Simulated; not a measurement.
**PH (triplet): PBE, revPBE, r2SCAN over a scan of the distance P1–H2, aug-cc-pVDZ**

How well do these functionals follow the top wave-function level for PH (triplet) over a scan of the distance P1–H2?

The runs use an electronic-structure code, Gaussian basis; aug-cc-pVDZ, all electrons in the functionals.

The runs, in order: PBE, revPBE, r2SCAN, at 1.148 Å; 1.303 Å; 1.428 Å; 1.589 Å; 1.744 Å; 1.937 Å; 2.292 Å; 2.604 Å; 3.193 Å; 3.818 Å; 4.777 Å.

19 further runs of the same task are left out: 1 for a known fault of the program, 16 that didn't finish, 2 set aside as unsound or not needed.

## Step 1: The system

The geometry derives from a PBE0/def2-TZVP stationary point (not a proven minimum). One bond is set to the value named and the two fragments are kept rigid.

2 atoms, charge 0, spin multiplicity 3.

Atoms are counted from 1 here; the program's logs count them from 0.

Bond lengths: P1–H2 1.428 Å.

No dispersion term is added.

The geometry shown and the zero of energy belong to the point 1.428 Å. The yardstick, FCI, and other wave-function levels (R restricted, U unrestricted, valence and pair active spaces) come from earlier runs.

## Step 2: PBE, 1.148 Å

Input file in.yaml:

```yaml
crystal:
  periodic: [false, false, false]
  atoms:
    - {symbol: P, position_ang: [0.000000, 0.000000, 0.000000]}
    - {symbol: H, position_ang: [0.000000, 0.000000, 1.148000]}
basis:
  gaussian: {orbitals: aug-cc-pVDZ}
magnetization: {spin_polarized: true, initial_magnetization: 2}
hamiltonian: {xc: {name: PBE}}
output: {orbitals: {seedname: orbitals}}
```

Launch:

```sh
dft run in.yaml --threads 1 --pin off --events-out ev --progress --plain --max-ram 2393MiB
```

What it wrote:

```text
Functional definition: PBE
  name "PBE"
  cite "Perdew, Burke & Ernzerhof, Phys. Rev. Lett. 77, 3865 (1996) doi:10.1103/PhysRevLett.77.3865"
  parent pbe
  parameter kappa = 0.804
  parameter beta = 0.06672455060314922
  exchange = pbe_x(kappa = kappa, mu = beta*pi^2/3)
  correlation = pbe_c(beta = beta)
384 factors; their error is unknown
mean field evaluation 1: about -9296.3325 eV, gradient 9.7e0 eV
mean field evaluation 2: about -9296.7513 eV, gradient 6.3e0 eV
mean field evaluation 4: about -9297.0799 eV, gradient 2.6e-1 eV
mean field evaluation 8: about -9297.0761 eV, gradient 6.3e-4 eV
mean field -9297.07614948 eV, -341.6612467089 hartree, gradient 6.8e-6 eV, S^2 2.005857; 0 other end points of the search recorded, 0 dependent functions left out
reference -9297.07620425 eV, -341.6612487216 hartree; 9, 7 occupied and 27, 29 virtual orbitals, 384 factors
Total energy: -9297.07620425 eV, -341.6612487216 hartree
```

It took 0.92 s on 1 thread of Intel Xeon at 2.50GHz, shared host.

From the report: ⟨S²⟩ of the determinant 2.006 (pure triplet: 2.00).

## Step 3: PBE, 1.303 Å

Edit in.yaml of step 2 so:

```diff
@@ -4,3 +4,3 @@
     - {symbol: P, position_ang: [0.000000, 0.000000, 0.000000]}
-    - {symbol: H, position_ang: [0.000000, 0.000000, 1.148000]}
+    - {symbol: H, position_ang: [0.000000, 0.000000, 1.303000]}
 basis:
```

Launched as before.

What it wrote, cut to the lines that bear on the results:

```text
Functional definition: PBE
  name "PBE"
  cite "Perdew, Burke & Ernzerhof, Phys. Rev. Lett. 77, 3865 (1996) doi:10.1103/PhysRevLett.77.3865"
  parent pbe
[...]
384 factors; their error is unknown
[...]
mean field -9298.29003877 eV, -341.7058563176 hartree, gradient 1.1e-5 eV, S^2 2.005821; 0 other end points of the search recorded, 0 dependent functions left out
reference -9298.29009457 eV, -341.7058583681 hartree; 9, 7 occupied and 27, 29 virtual orbitals, 384 factors
Total energy: -9298.29009457 eV, -341.7058583681 hartree
```

Wall time 0.93 s (1 thread of Intel Xeon at 2.50GHz, shared host).

From the report: ⟨S²⟩ of the determinant 2.006 (pure triplet: 2.00).

## Step 4: PBE, 1.428 Å

Edit in.yaml of step 3 so:

```diff
@@ -4,3 +4,3 @@
     - {symbol: P, position_ang: [0.000000, 0.000000, 0.000000]}
-    - {symbol: H, position_ang: [0.000000, 0.000000, 1.303000]}
+    - {symbol: H, position_ang: [0.000000, 0.000000, 1.428200]}
 basis:
```

The command is unchanged.

What it wrote, cut to the lines that bear on the results:

```text
Functional definition: PBE
  name "PBE"
  cite "Perdew, Burke & Ernzerhof, Phys. Rev. Lett. 77, 3865 (1996) doi:10.1103/PhysRevLett.77.3865"
  parent pbe
[...]
384 factors; their error is unknown
[...]
mean field -9298.56102652 eV, -341.7158149337 hartree, gradient 1.5e-5 eV, S^2 2.005922; 0 other end points of the search recorded, 0 dependent functions left out
reference -9298.56108359 eV, -341.7158170310 hartree; 9, 7 occupied and 27, 29 virtual orbitals, 384 factors
Total energy: -9298.56108359 eV, -341.7158170310 hartree
```

Run time: 0.91 s. Hardware: 1 thread of Intel Xeon at 2.50GHz, shared host.

From the report: ⟨S²⟩ of the determinant 2.006 (pure triplet: 2.00).

## Step 5: PBE, 1.589 Å

Edit in.yaml of step 4 so:

```diff
@@ -4,3 +4,3 @@
     - {symbol: P, position_ang: [0.000000, 0.000000, 0.000000]}
-    - {symbol: H, position_ang: [0.000000, 0.000000, 1.428200]}
+    - {symbol: H, position_ang: [0.000000, 0.000000, 1.589000]}
 basis:
```

Same command.

What it wrote, cut to the lines that bear on the results:

```text
Functional definition: PBE
  name "PBE"
  cite "Perdew, Burke & Ernzerhof, Phys. Rev. Lett. 77, 3865 (1996) doi:10.1103/PhysRevLett.77.3865"
  parent pbe
[...]
384 factors; their error is unknown
[...]
mean field -9298.43229167 eV, -341.7110840151 hartree, gradient 2.9e-5 eV, S^2 2.006523; 0 other end points of the search recorded, 0 dependent functions left out
reference -9298.43234999 eV, -341.7110861584 hartree; 9, 7 occupied and 27, 29 virtual orbitals, 384 factors
Total energy: -9298.43234999 eV, -341.7110861584 hartree
```

Wall time 0.82 s (1 thread of Intel Xeon at 2.50GHz, shared host).

From the report: ⟨S²⟩ of the determinant 2.007 (pure triplet: 2.00).

From 1.428 Å: +0.129 eV.

## Step 6: PBE, 1.744 Å

Edit in.yaml of step 5 so:

```diff
@@ -4,3 +4,3 @@
     - {symbol: P, position_ang: [0.000000, 0.000000, 0.000000]}
-    - {symbol: H, position_ang: [0.000000, 0.000000, 1.589000]}
+    - {symbol: H, position_ang: [0.000000, 0.000000, 1.744000]}
 basis:
```

Launched as before.

What it wrote, cut to the lines that bear on the results:

```text
Functional definition: PBE
  name "PBE"
  cite "Perdew, Burke & Ernzerhof, Phys. Rev. Lett. 77, 3865 (1996) doi:10.1103/PhysRevLett.77.3865"
  parent pbe
[...]
384 factors; their error is unknown
[...]
mean field -9298.06353291 eV, -341.6975323806 hartree, gradient 4.0e-5 eV, S^2 2.008409; 0 other end points of the search recorded, 0 dependent functions left out
reference -9298.06359193 eV, -341.6975345496 hartree; 9, 7 occupied and 27, 29 virtual orbitals, 384 factors
Total energy: -9298.06359193 eV, -341.6975345496 hartree
```

It took 1.1 s on 1 thread of Intel Xeon at 2.50GHz, shared host.

From the report: ⟨S²⟩ of the determinant 2.008 (pure triplet: 2.00).

From 1.428 Å: +0.497 eV.

## Step 7: PBE, 1.937 Å

Edit in.yaml of step 6 so:

```diff
@@ -4,3 +4,3 @@
     - {symbol: P, position_ang: [0.000000, 0.000000, 0.000000]}
-    - {symbol: H, position_ang: [0.000000, 0.000000, 1.744000]}
+    - {symbol: H, position_ang: [0.000000, 0.000000, 1.937000]}
 basis:
```

Launched as before.

What it wrote, cut to the lines that bear on the results:

```text
Functional definition: PBE
  name "PBE"
  cite "Perdew, Burke & Ernzerhof, Phys. Rev. Lett. 77, 3865 (1996) doi:10.1103/PhysRevLett.77.3865"
  parent pbe
[...]
384 factors; their error is unknown
[...]
mean field -9297.48530141 eV, -341.6762827650 hartree, gradient 1.0e-5 eV, S^2 2.015898; 0 other end points of the search recorded, 0 dependent functions left out
reference -9297.48536096 eV, -341.6762849535 hartree; 9, 7 occupied and 27, 29 virtual orbitals, 384 factors
Total energy: -9297.48536096 eV, -341.6762849535 hartree
```

Run time: 1.2 s. Hardware: 1 thread of Intel Xeon at 2.50GHz, shared host.

From the report: ⟨S²⟩ of the determinant 2.016 (pure triplet: 2.00).

From 1.428 Å: +1.076 eV.

## Step 8: PBE, 2.292 Å

Edit in.yaml of step 7 so:

```diff
@@ -4,3 +4,3 @@
     - {symbol: P, position_ang: [0.000000, 0.000000, 0.000000]}
-    - {symbol: H, position_ang: [0.000000, 0.000000, 1.937000]}
+    - {symbol: H, position_ang: [0.000000, 0.000000, 2.292000]}
 basis:
```

Launched as before.

What it wrote, cut to the lines that bear on the results:

```text
Functional definition: PBE
  name "PBE"
  cite "Perdew, Burke & Ernzerhof, Phys. Rev. Lett. 77, 3865 (1996) doi:10.1103/PhysRevLett.77.3865"
  parent pbe
[...]
384 factors; their error is unknown
[...]
mean field -9296.45905234 eV, -341.6385688072 hartree, gradient 2.9e-5 eV, S^2 2.127265; 2 other end points of the search recorded, 0 dependent functions left out
reference -9296.45911295 eV, -341.6385710347 hartree; 9, 7 occupied and 27, 29 virtual orbitals, 384 factors
Total energy: -9296.45911295 eV, -341.6385710347 hartree
```

It took 1.1 s on 1 thread of Intel Xeon at 2.50GHz, shared host.

From the report: ⟨S²⟩ of the determinant 2.127 (pure triplet: 2.00).

From 1.428 Å: +2.102 eV.

## Step 9: PBE, 2.604 Å

Edit in.yaml of step 8 so:

```diff
@@ -4,3 +4,3 @@
     - {symbol: P, position_ang: [0.000000, 0.000000, 0.000000]}
-    - {symbol: H, position_ang: [0.000000, 0.000000, 2.292000]}
+    - {symbol: H, position_ang: [0.000000, 0.000000, 2.604000]}
 basis:
```

Launched as before.

What it wrote, cut to the lines that bear on the results:

```text
Functional definition: PBE
  name "PBE"
  cite "Perdew, Burke & Ernzerhof, Phys. Rev. Lett. 77, 3865 (1996) doi:10.1103/PhysRevLett.77.3865"
  parent pbe
[...]
384 factors; their error is unknown
[...]
mean field -9295.87080236 eV, -341.6169510191 hartree, gradient 1.3e-5 eV, S^2 2.521040; 1 other end points of the search recorded, 0 dependent functions left out
reference -9295.87086583 eV, -341.6169533518 hartree; 9, 7 occupied and 27, 29 virtual orbitals, 384 factors
Total energy: -9295.87086583 eV, -341.6169533518 hartree
```

Wall time 1.5 s (1 thread of Intel Xeon at 2.50GHz, shared host).

From the report: ⟨S²⟩ of the determinant 2.521 (pure triplet: 2.00). The determinant is far from a pure spin state, so its energy mixes those of several spin states (harmless only where they are near-degenerate, as at dissociation).

From 1.428 Å: +2.690 eV.

## Step 10: PBE, 3.193 Å

Edit in.yaml of step 9 so:

```diff
@@ -4,3 +4,3 @@
     - {symbol: P, position_ang: [0.000000, 0.000000, 0.000000]}
-    - {symbol: H, position_ang: [0.000000, 0.000000, 2.604000]}
+    - {symbol: H, position_ang: [0.000000, 0.000000, 3.193000]}
 basis:
```

Launched as before.

What it wrote, cut to the lines that bear on the results:

```text
Functional definition: PBE
  name "PBE"
  cite "Perdew, Burke & Ernzerhof, Phys. Rev. Lett. 77, 3865 (1996) doi:10.1103/PhysRevLett.77.3865"
  parent pbe
[...]
384 factors; their error is unknown
[...]
mean field -9295.49581468 eV, -341.6031704760 hartree, gradient 1.6e-5 eV, S^2 2.914624; 3 other end points of the search recorded, 0 dependent functions left out
reference -9295.49588436 eV, -341.6031730368 hartree; 9, 7 occupied and 27, 29 virtual orbitals, 384 factors
Total energy: -9295.49588436 eV, -341.6031730368 hartree
```

Wall time 3.5 s (1 thread of Intel Xeon at 2.50GHz, shared host).

From the report: ⟨S²⟩ of the determinant 2.915 (pure triplet: 2.00). The determinant is far from a pure spin state, so its energy mixes those of several spin states (harmless only where they are near-degenerate, as at dissociation).

From 1.428 Å: +3.065 eV.

## Step 11: PBE, 3.818 Å

Edit in.yaml of step 10 so:

```diff
@@ -4,3 +4,3 @@
     - {symbol: P, position_ang: [0.000000, 0.000000, 0.000000]}
-    - {symbol: H, position_ang: [0.000000, 0.000000, 3.193000]}
+    - {symbol: H, position_ang: [0.000000, 0.000000, 3.818000]}
 basis:
```

Same command.

What it wrote, cut to the lines that bear on the results:

```text
Functional definition: PBE
  name "PBE"
  cite "Perdew, Burke & Ernzerhof, Phys. Rev. Lett. 77, 3865 (1996) doi:10.1103/PhysRevLett.77.3865"
  parent pbe
[...]
384 factors; their error is unknown
[...]
mean field -9295.42130109 eV, -341.6004321521 hartree, gradient 6.5e-6 eV, S^2 2.985942; 0 other end points of the search recorded, 0 dependent functions left out
reference -9295.42137700 eV, -341.6004349420 hartree; 9, 7 occupied and 27, 29 virtual orbitals, 384 factors
Total energy: -9295.42137700 eV, -341.6004349420 hartree
```

Run time: 1.2 s. Hardware: 1 thread of Intel Xeon at 2.50GHz, shared host.

From the report: ⟨S²⟩ of the determinant 2.986 (pure triplet: 2.00). The determinant is far from a pure spin state, so its energy mixes those of several spin states (harmless only where they are near-degenerate, as at dissociation).

From 1.428 Å: +3.140 eV.

## Step 12: PBE, 4.777 Å

Edit in.yaml of step 11 so:

```diff
@@ -4,3 +4,3 @@
     - {symbol: P, position_ang: [0.000000, 0.000000, 0.000000]}
-    - {symbol: H, position_ang: [0.000000, 0.000000, 3.818000]}
+    - {symbol: H, position_ang: [0.000000, 0.000000, 4.777000]}
 basis:
```

Launched as before.

What it wrote, cut to the lines that bear on the results:

```text
Functional definition: PBE
  name "PBE"
  cite "Perdew, Burke & Ernzerhof, Phys. Rev. Lett. 77, 3865 (1996) doi:10.1103/PhysRevLett.77.3865"
  parent pbe
[...]
384 factors; their error is unknown
[...]
mean field -9295.40398996 eV, -341.5997959799 hartree, gradient 4.2e-5 eV, S^2 2.999346; 0 other end points of the search recorded, 0 dependent functions left out
reference -9295.40407427 eV, -341.5997990782 hartree; 9, 7 occupied and 27, 29 virtual orbitals, 384 factors
Total energy: -9295.40407427 eV, -341.5997990782 hartree
```

It took 1.8 s on 1 thread of Intel Xeon at 2.50GHz, shared host.

From the report: ⟨S²⟩ of the determinant 2.999 (pure triplet: 2.00). The determinant is far from a pure spin state, so its energy mixes those of several spin states (harmless only where they are near-degenerate, as at dissociation).

From 1.428 Å: +3.157 eV.

## Step 13: revPBE, 1.148 Å

Input file in.yaml:

```yaml
crystal:
  periodic: [false, false, false]
  atoms:
    - {symbol: P, position_ang: [0.000000, 0.000000, 0.000000]}
    - {symbol: H, position_ang: [0.000000, 0.000000, 1.148000]}
basis:
  gaussian: {orbitals: aug-cc-pVDZ}
magnetization: {spin_polarized: true, initial_magnetization: 2}
hamiltonian: {xc: {name: revPBE}}
```

Same command.

What it wrote, cut to the lines that bear on the results:

```text
Functional definition: revPBE
  name "revPBE"
  cite "Zhang & Yang, Phys. Rev. Lett. 80, 890 (1998) doi:10.1103/PhysRevLett.80.890"
  cite "Perdew, Burke & Ernzerhof, Phys. Rev. Lett. 77, 3865 (1996) doi:10.1103/PhysRevLett.77.3865"
[...]
384 factors; their error is unknown
[...]
mean field -9299.82028142 eV, -341.7620916976 hartree, gradient 7.9e-6 eV, S^2 2.006748; 0 other end points of the search recorded, 0 dependent functions left out
reference -9299.82034930 eV, -341.7620941921 hartree; 9, 7 occupied and 27, 29 virtual orbitals, 384 factors
Total energy: -9299.82034930 eV, -341.7620941921 hartree
```

Run time: 0.91 s. Hardware: 1 thread of Intel Xeon at 2.50GHz, shared host.

From the report: ⟨S²⟩ of the determinant 2.007 (pure triplet: 2.00).

## Step 14: revPBE, 1.303 Å

Edit in.yaml of step 13 so:

```diff
@@ -4,3 +4,3 @@
     - {symbol: P, position_ang: [0.000000, 0.000000, 0.000000]}
-    - {symbol: H, position_ang: [0.000000, 0.000000, 1.148000]}
+    - {symbol: H, position_ang: [0.000000, 0.000000, 1.303000]}
 basis:
```

The command is unchanged.

What it wrote, cut to the lines that bear on the results:

```text
Functional definition: revPBE
  name "revPBE"
  cite "Zhang & Yang, Phys. Rev. Lett. 80, 890 (1998) doi:10.1103/PhysRevLett.80.890"
  cite "Perdew, Burke & Ernzerhof, Phys. Rev. Lett. 77, 3865 (1996) doi:10.1103/PhysRevLett.77.3865"
[...]
384 factors; their error is unknown
[...]
mean field -9301.03654152 eV, -341.8067884317 hartree, gradient 1.3e-5 eV, S^2 2.006687; 0 other end points of the search recorded, 0 dependent functions left out
reference -9301.03661077 eV, -341.8067909769 hartree; 9, 7 occupied and 27, 29 virtual orbitals, 384 factors
Total energy: -9301.03661077 eV, -341.8067909769 hartree
```

Wall time 0.91 s (1 thread of Intel Xeon at 2.50GHz, shared host).

From the report: ⟨S²⟩ of the determinant 2.007 (pure triplet: 2.00).

(Continued in part 2 of 3.)
